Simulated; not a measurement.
According to r²SCAN in a plane-wave PAW code, SrTiO3 in the cubic perovskite structure (Pm-3m) relaxes to a = 3.907 Å. Sr has 12 nearest neighbours from 2.76 Å (cuboctahedral); Ti has 6 nearest neighbours from 1.95 Å (octahedral). Its formation energy from the elements is -3.43 eV/atom, with no fitted shifts.

The Kohn–Sham gap is 2.26 eV (indirect). The valence maximum lies at R and the conduction minimum at Γ. The screened hybrid HSE06 puts the gap at 3.32 eV. Gap from r²SCAN with spin–orbit coupling: 2.24 eV.

The bulk modulus is 189 GPa. The relaxed-ion elastic constants in GPa are C11 = 353, C12 = 108, C44 = 122. The elastic constants imply a Debye temperature near 707 K. Perturbation theory gives ε∞ = 5.64. Born charges are Sr +2.52, Ti +7.14, O -3.22 e. The phonon dispersion is unstable, down to 93i cm⁻¹. Without the LO–TO term the highest mode at Γ lies at 536 cm⁻¹. Bader charges are Sr +1.63, Ti +2.34, O -1.32 e.

Measured, for comparison: gap (eV) 3.59 [indirect; static lattice; as given in Anna Miglio, Véronique Brousseau-Couture, Emile Godbout et al., npj Computational Materials (2020), arXiv:2011.12765] against 2.26 (2.24 with spin–orbit coupling); HSE06 3.32; a (Å) 3.890 [0 K or low temperature; 0 K; as given in D. I. Bilc, R. Orlando, R. Shaltaf et al., Physical Review B (2008), arXiv:0805.0753] against 3.907; ε∞ 5.20 [temperature not stated; as given in Aleksandr Pishtshev, Physica B Condensed Matter (2010), arXiv:1006.0353] against 5.64. The calculation is for a static lattice.

The cell was relaxed with r²SCAN under the symmetry of its start. No spin polarisation was allowed. The references are the lowest solids computed at this level, not always the standard phases (solids in place of the gases). Scalar-relativistic: spin–orbit coupling is off unless named, which matters more the heavier the elements.

Potentials: the later of the program's two PAW sets.
